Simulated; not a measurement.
# CH2Li (doublet): wave-function methods side by side at distance C1–Li2 = 5.153 Å, 6-31G

Aim: climb from Hartree-Fock through coupled cluster and multireference methods for CH2Li (doublet) at one geometry and basis, and see what each rung misses.

The runs use an electronic-structure code, Gaussian basis; 6-31G, core rule «outside noble gas», up to 2 orbitals frozen.

To be run: UHF; CCSD(T) on ROHF; CCSD(T) on UHF; BCCD(T) on ROHF; CISD as a restricted active space (open shells left free, so some higher excitations enter); CCSDT(Q) on ROHF; CCSDT(Q) on UHF; CCSDTQ on ROHF; CASSCF and MRCISD+Q, 3 electrons in 3 orbitals; CASSCF and NEVPT2, 3 electrons in 3 orbitals; Full CI.

51 further runs of the same task are left out: 33 for a known fault of the program, 12 that didn't finish, 6 set aside as unsound or not needed. Runs told in other sessions of the task aren't counted.

## Step 1: What is computed

The geometry derives from a PBE0/def2-TZVP stationary point (not a proven minimum). One bond is set to the value named and the two fragments are kept rigid.

4 atoms, charge 0, spin multiplicity 2.

Atoms are counted from 1 here; the program's logs count them from 0.

Bond lengths: C1–H3 1.100 Å, C1–H4 1.100 Å. Angles: H3–C1–H4 105.6°.

In the tables R marks a restricted open-shell determinant and U an unrestricted one; 'pair' is the active space of 3 electrons in 3 orbitals; energies count from the table's Hartree-Fock row.

## Step 2: UHF

Input file in.yaml:

```yaml
crystal:
  periodic: [false, false, false]
  atoms:
    - {symbol: C, position_ang: [0.000000, 0.000000, 1.641882]}
    - {symbol: Li, position_ang: [0.000000, 0.000000, -3.511118]}
    - {symbol: H, position_ang: [0.000000, 0.876160, 2.306937]}
    - {symbol: H, position_ang: [0.000000, -0.876160, 2.306937]}
basis:
  gaussian: {orbitals: 6-31G}
magnetization: {spin_polarized: true, initial_magnetization: 1}
hamiltonian: {xc: hf}
output: {orbitals: {seedname: orbitals}}
```

The run is started by

```bash
> dft run in.yaml --threads 1 --pin off --events-out ev --progress --plain --max-ram 2393MiB
```

What it wrote:

```text
Functional definition: HF
  name "HF"
  cite "Fock, Z. Phys. 61, 126 (1930) doi:10.1007/BF01340294"
  parent pbe
  exchange = exact_x
  correlation = 0
317 factors; integrals over basis functions are off by at most 2.9e-4 eV
mean field evaluation 1: about -1255.1423 eV, gradient 1.6e1 eV
mean field evaluation 2: about -1255.1415 eV, gradient 1.6e1 eV
mean field evaluation 4: about -1256.4890 eV, gradient 8.1e0 eV
mean field evaluation 8: about -1260.1034 eV, gradient 6.9e0 eV
mean field evaluation 16: about -1260.6842 eV, gradient 2.4e-4 eV
mean field evaluation 32: about -1260.1032 eV, gradient 3.4e-3 eV
mean field evaluation 64: about -1257.3710 eV, gradient 1.9e0 eV
mean field -1260.68416922 eV, -46.3292886963 hartree, gradient 1.3e-5 eV, S^2 1.761848; 1 other end points of the search recorded, 0 dependent functions left out
reference -1260.68416922 eV, -46.3292886963 hartree; 6, 5 occupied and 16, 17 virtual orbitals, 317 factors
Total energy: -1260.68416922 eV, -46.3292886963 hartree
```

It took 0.18 s on 1 thread of AMD EPYC 7B13, shared host.

From the report: ⟨S²⟩ of the determinant 1.762 (pure doublet: 0.75). The determinant of HF (⟨S²⟩ 1.76) is far from a pure spin state, so its energy mixes those of several spin states; that is harmless only where they are near-degenerate.

## Step 3: CCSD(T) on ROHF

Changes to in.yaml since step 2:

```diff
@@ -9,4 +9,3 @@
   gaussian: {orbitals: 6-31G}
-magnetization: {spin_polarized: true, initial_magnetization: 1}
-hamiltonian: {xc: hf}
-output: {orbitals: {seedname: orbitals}}
+magnetization: {spin_polarized: false, initial_magnetization: 1}
+correlation: {method: ccsd_t, electrons: outside_noble_gas}
```

Same command.

What it wrote, shortened:

```text
Functional definition: HF
  name "HF"
  cite "Fock, Z. Phys. 61, 126 (1930) doi:10.1007/BF01340294"
  parent pbe
[...]
317 factors; integrals over basis functions are off by at most 2.9e-4 eV
[...]
mean field -1259.50817115 eV, -46.2860715646 hartree, gradient 2.6e-6 eV, S^2 0.750000; 11 other end points of the search recorded, 0 dependent functions left out
[...]
determinant -1259.50817115 eV, -46.2860715646 hartree, with singles and doubles -1261.87792824 eV, -46.3731585314 hartree
determinant -1257.62332970 eV, -46.2168049189 hartree, with singles and doubles -1259.99428451 eV, -46.3039359010 hartree
determinant -1257.61670112 eV, -46.2165613229 hartree, with singles and doubles -1259.98332663 eV, -46.3035332062 hartree
determinant -1257.42371006 eV, -46.2094690324 hartree, with singles and doubles -1259.80009192 eV, -46.2967994548 hartree
[...]
determinant -1256.03141934 eV, -46.1583032919 hartree, with singles and doubles -1261.50987087 eV, -46.3596326725 hartree
determinant -1256.03141934 eV, -46.1583032919 hartree, with singles and doubles -1262.55874952 eV, -46.3981782518 hartree
unrestricted determinant -1260.68416922 eV, -46.3292886963 hartree, S^2 1.7618
2 core orbitals not correlated: weight in the atoms' cores, before any rotation towards them, 1.000 or more for the frozen orbitals, at most 0.000 for the correlated occupied ones
reference -1257.38228419 eV, -46.2079466597 hartree; 4, 3 occupied and 16, 17 virtual orbitals, 317 factors
second order -3.09699703 eV of doubles, -0.06405778 eV of singles
cycle   1  -3.17795119 eV  change   -4.3e-1 eV  update   2.4e-1
[...]
cycle  59  -5.17316190 eV  change   -1.9e-7 eV  update   5.7e-7
perturbative correction -0.00346619 eV, -0.0001273801 hartree
WARN: these amplitudes may be one of several solutions (largest doubles amplitude 0.05, level shift 3.78 eV)
Total energy: -1262.55891228 eV, -46.3981842331 hartree
```

Run time: 1.9 s. Hardware: 1 thread of AMD EPYC 7B13, shared host.

From the report: correlation -5.1766 eV; T1 0.473; largest double amplitude 0.05. The report flags that the cluster equations may have other roots.

## Step 4: CCSD(T) on UHF

Changes to in.yaml since step 3:

```diff
@@ -9,3 +9,3 @@
   gaussian: {orbitals: 6-31G}
-magnetization: {spin_polarized: false, initial_magnetization: 1}
+magnetization: {spin_polarized: true, initial_magnetization: 1}
 correlation: {method: ccsd_t, electrons: outside_noble_gas}
```

Launched as before.

What it wrote, shortened:

```text
Functional definition: HF
  name "HF"
  cite "Fock, Z. Phys. 61, 126 (1930) doi:10.1007/BF01340294"
  parent pbe
[...]
317 factors; integrals over basis functions are off by at most 2.9e-4 eV
[...]
mean field -1260.68416922 eV, -46.3292886963 hartree, gradient 7.1e-6 eV, S^2 1.761848; 21 other end points of the search recorded, 0 dependent functions left out
determinant -1260.68416922 eV, -46.3292886963 hartree, with singles and doubles -1262.57529955 eV, -46.3987864540 hartree
determinant -1260.10321369 eV, -46.3079389746 hartree, with singles and doubles -1262.15889650 eV, -46.3834839242 hartree
determinant -1259.50822638 eV, -46.2860735942 hartree, with singles and doubles -1261.87795300 eV, -46.3731594413 hartree
determinant -1259.41056061 eV, -46.2824844434 hartree, with singles and doubles -1262.19101707 eV, -46.3846643335 hartree
[...]
determinant -1260.68416922 eV, -46.3292886963 hartree, with singles and doubles -1262.57545299 eV, -46.3987920929 hartree
determinant -1260.10321369 eV, -46.3079389746 hartree, with singles and doubles -1262.33520968 eV, -46.3899633141 hartree
determinant -1259.41056061 eV, -46.2824844434 hartree, with singles and doubles -1262.22864291 eV, -46.3860470577 hartree
determinant -1259.39997994 eV, -46.2820956110 hartree, with singles and doubles -1262.22285463 eV, -46.3858343422 hartree
2 core orbitals not correlated: weight in the atoms' cores, before any rotation towards them, 1.000 or more for the frozen orbitals, at most 0.000 for the correlated occupied ones
reference -1260.68416922 eV, -46.3292886963 hartree; 4, 3 occupied and 16, 17 virtual orbitals, 317 factors
second order -1.46723397 eV of doubles, -0.00000000 eV of singles
cycle   1  -1.89128299 eV  change    7.8e-7 eV  update   5.6e-6
perturbative correction -0.01807161 eV, -0.0006641196 hartree
Total energy: -1262.59352382 eV, -46.3994561838 hartree
```

Run time: 1.6 s. Hardware: 1 thread of AMD EPYC 7B13, shared host.

From the report: ⟨S²⟩ of the determinant 1.762 (pure doublet: 0.75); correlation -1.9094 eV; T1 0.008; largest double amplitude 0.05. The determinant of CCSD(T) (⟨S²⟩ 1.76) is far from a pure spin state, so its energy mixes those of several spin states; high orders of coupled cluster remove much of that, low ones don't.

## Step 5: BCCD(T) on ROHF

Changes to in.yaml since step 4:

```diff
@@ -9,3 +9,3 @@
   gaussian: {orbitals: 6-31G}
-magnetization: {spin_polarized: true, initial_magnetization: 1}
-correlation: {method: ccsd_t, electrons: outside_noble_gas}
+magnetization: {spin_polarized: false, initial_magnetization: 1}
+correlation: {method: bccd_t, electrons: outside_noble_gas}
```

The command is unchanged.

What it wrote, shortened:

```text
Functional definition: HF
  name "HF"
  cite "Fock, Z. Phys. 61, 126 (1930) doi:10.1007/BF01340294"
  parent pbe
[...]
317 factors; integrals over basis functions are off by at most 2.9e-4 eV
[...]
mean field -1259.50817115 eV, -46.2860715646 hartree, gradient 2.6e-6 eV, S^2 0.750000; 11 other end points of the search recorded, 0 dependent functions left out
[...]
determinant -1259.50817115 eV, -46.2860715646 hartree, with singles and doubles -1261.87792824 eV, -46.3731585314 hartree
determinant -1257.62332970 eV, -46.2168049189 hartree, with singles and doubles -1259.99428451 eV, -46.3039359010 hartree
determinant -1257.61670112 eV, -46.2165613229 hartree, with singles and doubles -1259.98332663 eV, -46.3035332062 hartree
determinant -1257.42371006 eV, -46.2094690324 hartree, with singles and doubles -1259.80009192 eV, -46.2967994548 hartree
[...]
determinant -1256.03141934 eV, -46.1583032919 hartree, with singles and doubles -1261.50987087 eV, -46.3596326725 hartree
determinant -1256.03141934 eV, -46.1583032919 hartree, with singles and doubles -1262.55874952 eV, -46.3981782518 hartree
unrestricted determinant -1260.68416922 eV, -46.3292886963 hartree, S^2 1.7618
2 core orbitals not correlated: weight in the atoms' cores, before any rotation towards them, 1.000 or more for the frozen orbitals, at most 0.000 for the correlated occupied ones
reference -1257.38228419 eV, -46.2079466597 hartree; 4, 3 occupied and 16, 17 virtual orbitals, 317 factors
second order -3.09699703 eV of doubles, -0.06405778 eV of singles
cycle   1  -5.34631765 eV  change   -1.7e-1 eV  update   9.1e-2
[...]
cycle  44  -5.19129621 eV  change   -1.5e-7 eV  update   3.3e-6
perturbative correction -0.01862089 eV, -0.0006843049 hartree
WARN: these amplitudes may be one of several solutions (largest doubles amplitude 0.05, level shift 3.78 eV)
Total energy: -1262.59220129 eV, -46.3994075815 hartree
```

Run time: 2.3 s. Hardware: 1 thread of AMD EPYC 7B13, shared host.

From the report: correlation -5.2099 eV; largest double amplitude 0.05. The report flags that the cluster equations may have other roots.

## Step 6: CISD as a restricted active space (open shells left free, so some higher excitations enter)

Changes to in.yaml since step 5:

```diff
@@ -10,2 +10,2 @@
 magnetization: {spin_polarized: false, initial_magnetization: 1}
-correlation: {method: bccd_t, electrons: outside_noble_gas}
+correlation: {active_space: {ras: {orbitals: [3, 1, 16], electrons: 7, max_holes: 2, max_particles: 2}, fixed_orbitals: true}}
```

The command is unchanged.

What it wrote:

```text
Functional definition: HF
  name "HF"
  cite "Fock, Z. Phys. 61, 126 (1930) doi:10.1007/BF01340294"
  parent pbe
  exchange = exact_x
  correlation = 0
317 factors; integrals over basis functions are off by at most 2.9e-4 eV
mean field evaluation 1: about -1255.1608 eV, gradient 2.2e1 eV
mean field evaluation 2: about -1255.1598 eV, gradient 2.2e1 eV
mean field evaluation 4: about -1259.2943 eV, gradient 6.9e0 eV
mean field evaluation 8: about -1259.5068 eV, gradient 5.3e-1 eV
mean field evaluation 16: about -1259.5082 eV, gradient 2.5e-6 eV
mean field evaluation 32: about -1253.5295 eV, gradient 1.3e-1 eV
mean field evaluation 64: about -1251.9128 eV, gradient 9.7e0 eV
mean field evaluation 96: about -1253.8263 eV, gradient 2.1e0 eV
mean field evaluation 128: about -1259.5066 eV, gradient 4.4e-1 eV
mean field -1259.50817115 eV, -46.2860715646 hartree, gradient 2.6e-6 eV, S^2 0.750000; 9 other end points of the search recorded, 0 dependent functions left out
reference -1259.50817115 eV, -46.2860715646 hartree; 6, 5 occupied and 16, 17 virtual orbitals, 317 factors
state -1261.79216347 eV, -46.3700067341 hartree
Total energy: -1261.79216347 eV, -46.3700067341 hartree
```

It took 0.66 s on 1 thread of AMD EPYC 7B13, shared host.

From the report: 1,997 determinants.

## Step 7: CCSDT(Q) on ROHF

Changes to in.yaml since step 6:

```diff
@@ -10,2 +10,2 @@
 magnetization: {spin_polarized: false, initial_magnetization: 1}
-correlation: {active_space: {ras: {orbitals: [3, 1, 16], electrons: 7, max_holes: 2, max_particles: 2}, fixed_orbitals: true}}
+correlation: {method: ccsdt_q, electrons: outside_noble_gas}
```

Launched as before.

What it wrote, shortened:

```text
Functional definition: HF
  name "HF"
  cite "Fock, Z. Phys. 61, 126 (1930) doi:10.1007/BF01340294"
  parent pbe
[...]
475 factors; integrals over basis functions are off by at most 1.2e-7 eV
[...]
mean field -1259.50814972 eV, -46.2860707769 hartree, gradient 2.6e-6 eV, S^2 0.750000; 11 other end points of the search recorded, 0 dependent functions left out
[...]
determinant -1259.50814972 eV, -46.2860707769 hartree, with singles and doubles -1261.87791621 eV, -46.3731580893 hartree
determinant -1257.62331409 eV, -46.2168043450 hartree, with singles and doubles -1259.99427798 eV, -46.3039356611 hartree
determinant -1257.61668269 eV, -46.2165606458 hartree, with singles and doubles -1259.98331728 eV, -46.3035328625 hartree
determinant -1257.42372997 eV, -46.2094697640 hartree, with singles and doubles -1259.80011521 eV, -46.2968003108 hartree
[...]
determinant -1256.03140398 eV, -46.1583027277 hartree, with singles and doubles -1261.50986190 eV, -46.3596323426 hartree
determinant -1256.03140398 eV, -46.1583027277 hartree, with singles and doubles -1262.55875610 eV, -46.3981784936 hartree
unrestricted determinant -1260.68416471 eV, -46.3292885308 hartree, S^2 1.7618
2 core orbitals not correlated: weight in the atoms' cores, before any rotation towards them, 1.000 or more for the frozen orbitals, at most 0.000 for the correlated occupied ones
reference -1257.38225895 eV, -46.2079457319 hartree; 4, 3 occupied and 16, 17 virtual orbitals, 475 factors
second order -3.09705951 eV of doubles, -0.06405694 eV of singles
cycle   1  -3.17796302 eV  change   -4.3e-1 eV  update   2.4e-1
[...]
cycle 153  -5.21994594 eV  change   -1.9e-7 eV  update   8.6e-8
perturbative correction -0.03748907 eV, -0.0013776978 hartree
WARN: these amplitudes may be one of several solutions (largest doubles amplitude 1.02, level shift 3.78 eV)
Total energy: -1262.63969395 eV, -46.4011529048 hartree
```

Wall time 12 s (1 thread of AMD EPYC 7B13, shared host).

From the report: correlation -5.2574 eV; T1 0.264; largest double amplitude 1.02. The report flags that the cluster equations may have other roots.

## Step 8: CCSDT(Q) on UHF

Changes to in.yaml since step 7:

```diff
@@ -9,3 +9,3 @@
   gaussian: {orbitals: 6-31G}
-magnetization: {spin_polarized: false, initial_magnetization: 1}
+magnetization: {spin_polarized: true, initial_magnetization: 1}
 correlation: {method: ccsdt_q, electrons: outside_noble_gas}
```

The command is unchanged.

What it wrote, shortened:

```text
Functional definition: HF
  name "HF"
  cite "Fock, Z. Phys. 61, 126 (1930) doi:10.1007/BF01340294"
  parent pbe
[...]
475 factors; integrals over basis functions are off by at most 1.2e-7 eV
[...]
mean field -1260.68416471 eV, -46.3292885308 hartree, gradient 7.1e-6 eV, S^2 1.761847; 21 other end points of the search recorded, 0 dependent functions left out
determinant -1260.68416471 eV, -46.3292885308 hartree, with singles and doubles -1262.57529963 eV, -46.3987864572 hartree
determinant -1260.10320638 eV, -46.3079387060 hartree, with singles and doubles -1262.15889408 eV, -46.3834838355 hartree
determinant -1259.50820494 eV, -46.2860728062 hartree, with singles and doubles -1261.87794114 eV, -46.3731590055 hartree
determinant -1259.41055806 eV, -46.2824843497 hartree, with singles and doubles -1262.19102611 eV, -46.3846646659 hartree
[...]
determinant -1260.68416471 eV, -46.3292885308 hartree, with singles and doubles -1262.57545281 eV, -46.3987920862 hartree
determinant -1260.10320638 eV, -46.3079387060 hartree, with singles and doubles -1262.33521311 eV, -46.3899634402 hartree
determinant -1259.41055806 eV, -46.2824843497 hartree, with singles and doubles -1262.22864749 eV, -46.3860472261 hartree
determinant -1259.39998083 eV, -46.2820956435 hartree, with singles and doubles -1262.22286204 eV, -46.3858346146 hartree
2 core orbitals not correlated: weight in the atoms' cores, before any rotation towards them, 1.000 or more for the frozen orbitals, at most 0.000 for the correlated occupied ones
reference -1260.68416471 eV, -46.3292885308 hartree; 4, 3 occupied and 16, 17 virtual orbitals, 475 factors
second order -1.46726642 eV of doubles, -0.00000000 eV of singles
cycle   1  -1.75483662 eV  change   -2.9e-1 eV  update   3.8e-2
[...]
cycle  77  -1.91725032 eV  change   -3.2e-9 eV  update   6.1e-7
perturbative correction -0.00263159 eV, -0.0000967090 hartree
Total energy: -1262.60404662 eV, -46.3998428896 hartree
```

Run time: 10 s. Hardware: 1 thread of AMD EPYC 7B13, shared host.

From the report: ⟨S²⟩ of the determinant 1.762 (pure doublet: 0.75); correlation -1.9199 eV; T1 0.011; largest double amplitude 0.20. The determinant of CCSDT(Q) (⟨S²⟩ 1.76) is far from a pure spin state, so its energy mixes those of several spin states; high orders of coupled cluster remove much of that, low ones don't.

## Step 9: CCSDTQ on ROHF

Changes to in.yaml since step 8:

```diff
@@ -9,3 +9,3 @@
   gaussian: {orbitals: 6-31G}
-magnetization: {spin_polarized: true, initial_magnetization: 1}
-correlation: {method: ccsdt_q, electrons: outside_noble_gas}
+magnetization: {spin_polarized: false, initial_magnetization: 1}
+correlation: {method: ccsdtq, electrons: outside_noble_gas}
```

The command is unchanged.

What it wrote, shortened:

```text
Functional definition: HF
  name "HF"
  cite "Fock, Z. Phys. 61, 126 (1930) doi:10.1007/BF01340294"
  parent pbe
[...]
475 factors; integrals over basis functions are off by at most 1.2e-7 eV
[...]
mean field -1259.50814972 eV, -46.2860707769 hartree, gradient 2.6e-6 eV, S^2 0.750000; 11 other end points of the search recorded, 0 dependent functions left out
[...]
determinant -1259.50814972 eV, -46.2860707769 hartree, with singles and doubles -1261.87791621 eV, -46.3731580893 hartree
determinant -1257.62331409 eV, -46.2168043450 hartree, with singles and doubles -1259.99427798 eV, -46.3039356611 hartree
determinant -1257.61668269 eV, -46.2165606458 hartree, with singles and doubles -1259.98331728 eV, -46.3035328625 hartree
determinant -1257.42372997 eV, -46.2094697640 hartree, with singles and doubles -1259.80011521 eV, -46.2968003108 hartree
[...]
determinant -1257.38225895 eV, -46.2079457319 hartree, with singles and doubles -1262.55545201 eV, -46.3980570706 hartree
determinant -1256.03140398 eV, -46.1583027277 hartree, with singles and doubles -1261.50986190 eV, -46.3596323426 hartree
determinant -1256.03140398 eV, -46.1583027277 hartree, with singles and doubles -1262.55875610 eV, -46.3981784936 hartree
unrestricted determinant -1260.68416471 eV, -46.3292885308 hartree, S^2 1.7618
2 core orbitals not correlated: weight in the atoms' cores, before any rotation towards them, 1.000 or more for the frozen orbitals, at most 0.000 for the correlated occupied ones
reference -1257.38225895 eV, -46.2079457319 hartree; 4, 3 occupied and 16, 17 virtual orbitals, 475 factors
second order -3.09705951 eV of doubles, -0.06405694 eV of singles
cycle   1  -3.17796302 eV  change   -4.3e-1 eV  update   2.4e-1
[...]
cycle 146  -5.22215488 eV  change    1.2e-8 eV  update   1.8e-7
WARN: these amplitudes may be one of several solutions (largest doubles amplitude 0.97, level shift 3.78 eV)
Total energy: -1262.60441383 eV, -46.3998563842 hartree
```

It took 1.7 min on 1 thread of AMD EPYC 7B13, shared host; peak memory 0.3 GiB.

From the report: correlation -5.2222 eV; T1 0.281; largest double amplitude 0.97. The report flags that the cluster equations may have other roots.

## Step 10: CASSCF and MRCISD+Q, 3 electrons in 3 orbitals

Changes to in.yaml since step 9:

```diff
@@ -10,2 +10,2 @@
 magnetization: {spin_polarized: false, initial_magnetization: 1}
-correlation: {method: ccsdtq, electrons: outside_noble_gas}
+correlation: {method: fic_mrcisd_q, electrons: outside_noble_gas, active_space: {window: {electrons: 3, orbitals: 3}}}
```

Same command.

What it wrote, shortened:

```text
Functional definition: HF
  name "HF"
  cite "Fock, Z. Phys. 61, 126 (1930) doi:10.1007/BF01340294"
  parent pbe
[...]
317 factors; integrals over basis functions are off by at most 2.9e-4 eV
[...]
mean field -1259.50817115 eV, -46.2860715646 hartree, gradient 2.6e-6 eV, S^2 0.750000; 9 other end points of the search recorded, 0 dependent functions left out
reference -1259.50817115 eV, -46.2860715646 hartree; 6, 5 occupied and 16, 17 virtual orbitals, 317 factors
state -1260.59954804 eV, -46.3261789256 hartree
contracted CI cycle   1: correlation 0.00000000 eV, 0.0000000000 hartree, residual 1.06e1 eV
contracted CI cycle   2: correlation -1.87779424 eV, -0.0690076654 hartree, residual 1.53e0 eV
contracted CI cycle   3: correlation -1.93190588 eV, -0.0709962316 hartree, residual 3.49e-1 eV
contracted CI cycle   4: correlation -1.93457761 eV, -0.0710944159 hartree, residual 1.08e-1 eV
[...]
contracted CI cycle   4: correlation -1.93731634 eV, -0.0711950622 hartree, residual 2.32e-1 eV
contracted CI cycle   5: correlation -1.93884321 eV, -0.0712511738 hartree, residual 1.14e-1 eV
contracted CI cycle   6: correlation -1.93922225 eV, -0.0712651031 hartree, residual 4.62e-2 eV
contracted CI cycle   7: correlation -1.93927419 eV, -0.0712670120 hartree, residual 1.77e-2 eV
contracted CI cycle   8: correlation -1.93928234 eV, -0.0712673115 hartree, residual 7.26e-3 eV
contracted CI cycle   9: correlation -1.93928378 eV, -0.0712673646 hartree, residual 3.03e-3 eV
contracted CI cycle  10: correlation -1.93928398 eV, -0.0712673718 hartree, residual 1.25e-3 eV
state -1259.92130165 eV, -46.3012538304 hartree; corrected -1261.93343774 eV, -46.3751984679 hartree
state -1260.59954804 eV, -46.3261789256 hartree; corrected -1262.61171277 eV, -46.4001246152 hartree
the orbitals are reached from a further start. From the first start the search ends at -1259.97352902 eV, -46.3031731506 hartree
Total energy: -1262.61171277 eV, -46.4001246152 hartree
```

Run time: 0.94 s. Hardware: 1 thread of AMD EPYC 7B13, shared host.

From the report: 5 determinants; active occupations 1.09, 1.00, 0.91.

(Continued in part 2 of 2.)
